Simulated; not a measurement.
Problem. BaO (rock salt, space group No. 225) is relaxed with DFT-PBEsol with PAW potentials. What lattice parameters of the conventional cell result?

Solution. a = 5.490 Å.

Problem. Is it a metal or does it have a gap at this level?

Solution. A gap of 1.84 eV, direct.

Measured, for comparison: gap (eV) 4.40 [temperature not stated; as given in arXiv:2211.14644] against 1.84; a (Å) 5.540 [room temperature; 300 K; as given in Juan A. Santana, Jaron T. Krogel, Paul R. C. Kent et al., The Journal of Chemical Physics (2016), arXiv:1608.06321] against 5.490. The calculation is for a static lattice.

Space group Fm-3m (rock salt). The PBEsol relaxation kept the symmetry of its start. Spin–orbit coupling is left out.

Potentials: the later of the program's two PAW sets.
